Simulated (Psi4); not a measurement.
**C3H3NO (oxazole): r2SCAN/def2-SVP**

Aim: the vertical ionisation energy of C3H3NO (oxazole) at r2SCAN/def2-SVP, from 2 runs. 

The results are computed with Psi4 1.11.

1 further run of the same task is left out (set aside as unsound or not needed).

**What was measured.**

From NIST CCCBDB, for the gas: dipole moment 1.5 D.

The runs below are set against these values where they give the same quantity.

### Step 1. The system as given

C3H3NO has 8 atoms, charge 0, and is taken as a singlet. SMILES: `c1cocn1`. Geometry: relaxed at PBE0-D4/def2-TZVP.

Bond lengths: C1–C2 1.348 Å, C2–O3 1.358 Å, O3–C4 1.344 Å, C1–N5 1.382 Å, C4–N5 1.285 Å, C1–H6 1.078 Å, C2–H7 1.076 Å, C4–H8 1.079 Å. Some angles: C1–C2–O3 107.9°, C2–C1–N5 109.0°, C2–O3–C4 104.3°, O3–C4–N5 114.7°, C1–N5–C4 104.2°, C1–C2–H7 135.2°, O3–C2–H7 117.0°, C2–C1–H6 129.0°, N5–C1–H6 122.1°, O3–C4–H8 116.9°.

### Step 2. A single-point energy at r2SCAN/def2-SVP

The input, job.in:

```
memory 1600 MB

molecule {
  0 1
  C     -0.061900     0.929600     0.395600
  C      1.003400     0.196300     0.014100
  O      0.543600    -0.991000    -0.459600
  C     -0.792200    -0.904500    -0.335200
  N     -1.214100     0.202900     0.162800
  H     -0.086300     1.920900     0.818200
  H      2.069100     0.345200     0.007300
  H     -1.369200    -1.756600    -0.659100
  symmetry c1
}

set puream true
set e_convergence 1e-09
set d_convergence 1e-08
set scf_type pk
set dft_radial_points 99
set dft_spherical_points 590

result, w = energy('r2scan/def2-SVP', return_wfn=True)
oeprop(w, 'MULLIKEN_CHARGES', 'MAYER_INDICES', 'WIBERG_LOWDIN_INDICES')
```

Run with:

```
psi4 -i job.in -o job.out -n 1
```

job.out:

```text
[...]
  Running in c1 symmetry.
[...]
  Nuclear repulsion =  164.211462562789649
[...]
  Multiplicity = 1
[...]
  Nalpha       = 18
  Nbeta        = 18
[...]
    Number of basis functions: 85
[...]
   @RKS iter   1:  -245.52815346782785    1.03898e-01   7.60271e-03 DIIS/ADIIS
[...]
   @RKS iter  12:  -245.75397076266361   -7.16227e-12   6.48674e-09 DIIS
[...]
    Orbital Energies [Eh]
    ---------------------
    Doubly Occupied:
       1A    -19.048498     2A    -14.171811     3A    -10.133085
       4A    -10.109304     5A    -10.078795     6A     -1.102558
       7A     -0.886182     8A     -0.734847     9A     -0.600256
      10A     -0.567902    11A     -0.516449    12A     -0.452688
      13A     -0.432921    14A     -0.400680    15A     -0.369600
      16A     -0.305784    17A     -0.259151    18A     -0.238341
[...]
  @RKS Final Energy:  -245.75397076266361
   => Energetics <=
    Nuclear Repulsion Energy =            164.2114625627896487
    One-Electron Energy =                -657.8095555379063626
    Two-Electron Energy =                 280.5729509910528350
    DFT Exchange-Correlation Energy =     -32.7288287785996985
    Empirical Dispersion Energy =           0.0000000000000000
    VV10 Nonlocal Energy =                  0.0000000000000000
    Total Energy =                       -245.7539707626636130
[...]
 Multipole Moments:
 ------------------------------------------------------------------------------------
     Multipole            Electronic (a.u.)      Nuclear  (a.u.)        Total (a.u.)
 ------------------------------------------------------------------------------------
 L = 1.  Multiply by 2.5417464519 to convert [e a0] to [Debye]
 Dipole X            :         -0.2237574            0.8217875            0.5980301
 Dipole Y            :         -0.9597954            0.8734873           -0.0863080
 Dipole Z            :         -0.3928084            0.3168133           -0.0759951
 Magnitude           :                                                    0.6089863
[...]
  Mulliken Charges: (a.u.)
   Center  Symbol    Alpha    Beta     Spin     Total
       1     C     3.00047  3.00047  0.00000 -0.00093
       2     C     2.95037  2.95037  0.00000  0.09926
       3     O     4.11022  4.11022  0.00000 -0.22045
       4     C     2.91248  2.91248  0.00000  0.17504
       5     N     3.59847  3.59847  0.00000 -0.19694
       6     H     0.47991  0.47991  0.00000  0.04017
       7     H     0.47507  0.47507  0.00000  0.04986
       8     H     0.47300  0.47300  0.00000  0.05400
   Total alpha = 18.00000, Total beta = 18.00000, Total charge =  0.00000
[...]
```

Wall time 27 s (1 thread of Intel Xeon 6975P-C (Granite Rapids), shared host); peak memory 0.93 GiB.

### Step 3. The doublet cation: energy and forces at U-r2SCAN/def2-SVP

The input, job.inp:

```
memory 1.6 GB

molecule {
  1 2
  C     -0.061900     0.929600     0.395600
  C      1.003400     0.196300     0.014100
  O      0.543600    -0.991000    -0.459600
  C     -0.792200    -0.904500    -0.335200
  N     -1.214100     0.202900     0.162800
  H     -0.086300     1.920900     0.818200
  H      2.069100     0.345200     0.007300
  H     -1.369200    -1.756600    -0.659100
  symmetry c1
  no_reorient
  no_com
}

set {
  basis def2-SVP
  reference uks
  puream true
  e_convergence 1e-09
  d_convergence 1e-08
  scf_type pk
  dft_radial_points 99
  dft_spherical_points 590
  maxiter 100
}

e, wfn = gradient('r2scan', return_wfn=True)
oeprop(wfn, 'MULLIKEN_CHARGES', 'LOWDIN_CHARGES', 'DIPOLE', title='R2SCAN')
```

Run with:

```
psi4 -n 1 job.inp job.out
```

job.out (excerpt; [...] marks lines left out):

```text
[...]
  Running in c1 symmetry.
[...]
  Nuclear repulsion =  164.211462562789649
[...]
  Multiplicity = 2
[...]
  Nalpha       = 18
  Nbeta        = 17
[...]
    Number of basis functions: 85
[...]
   @UKS iter   1:  -245.28298727740165    3.49064e-01   5.57120e-03 ADIIS/DIIS
[...]
   @UKS iter  15:  -245.39578843662409   -7.16227e-12   9.31844e-09 DIIS
[...]
   @S^2 Observed:                7.655231220E-01
[...]
  @UKS Final Energy:  -245.39578843662409
   => Energetics <=
    Nuclear Repulsion Energy =            164.2114625627896487
    One-Electron Energy =                -647.8295645394572375
    Two-Electron Energy =                 270.6382443576767400
    DFT Exchange-Correlation Energy =     -32.4159308176332175
    Empirical Dispersion Energy =           0.0000000000000000
    VV10 Nonlocal Energy =                  0.0000000000000000
    Total Energy =                       -245.3957884366240876
[...]
  -Total Gradient:
     Atom            X                  Y                   Z
    ------   -----------------  -----------------  -----------------
       1        0.092748740541    -0.019055799993    -0.014178410376
       2       -0.043435480550     0.063928953145     0.029972330112
       3       -0.027893650883    -0.009411730198    -0.002133197415
       4       -0.004200433620     0.022599059905     0.009849094470
       5       -0.011218821906    -0.054516309294    -0.022406737669
       6        0.000399281681    -0.010858245991    -0.004637024144
       7       -0.012926967214    -0.002236430271    -0.000096534605
       8        0.006465393398     0.009493800077     0.003610341985
[...]
 Multipole Moments:
 ------------------------------------------------------------------------------------
     Multipole            Electronic (a.u.)      Nuclear  (a.u.)        Total (a.u.)
[...]
  Mulliken Charges: (a.u.)
   Center  Symbol    Alpha    Beta     Spin     Total
       1     C     3.06588  2.79380  0.27209  0.14032
       2     C     3.11698  2.57631  0.54067  0.30671
       3     O     4.04395  4.11920 -0.07525 -0.16315
       4     C     3.02027  2.63314  0.38714  0.34659
       5     N     3.53117  3.59103 -0.05986 -0.12220
       6     H     0.41235  0.42773 -0.01538  0.15992
       7     H     0.40187  0.42954 -0.02766  0.16859
       8     H     0.40752  0.42925 -0.02173  0.16323
   Total alpha = 18.00000, Total beta = 17.00000, Total charge =  1.00000
[...]
```

It took 52 s on 1 thread of Intel Xeon 6975P-C (Granite Rapids), shared host; peak memory 0.93 GiB.

### Step 4. Summary of results

At r2SCAN/def2-SVP:

```
                                          quantity          value
                      singlet C3H3NO: total energy  -245.75397 Eh
                     singlet C3H3NO: dipole moment         1.55 D
                       singlet C3H3NO: HOMO energy       -6.49 eV
                       singlet C3H3NO: LUMO energy       -0.87 eV
                     singlet C3H3NO: HOMO–LUMO gap        5.62 eV
                      doublet cation: total energy  -245.39579 Eh
doublet cation: HOMO energy (highest over α and β)      -14.00 eV
 doublet cation: LUMO energy (lowest over α and β)      -12.93 eV
                              doublet cation: ⟨S²⟩          0.766
          doublet cation: largest force on an atom     4.923 eV/Å
vertical ionisation energy (to the doublet cation)       9.747 eV
```

**Reading.** The vertical ionisation energy comes to 9.75 eV (225 kcal/mol). The negative HOMO energy of the first species, 6.49 eV, lies 3.26 eV below that difference. At r2SCAN/def2-SVP: The measured dipole moment is 1.50 D (NIST CCCBDB); the computed value is 0.05 D (3 %) too high.
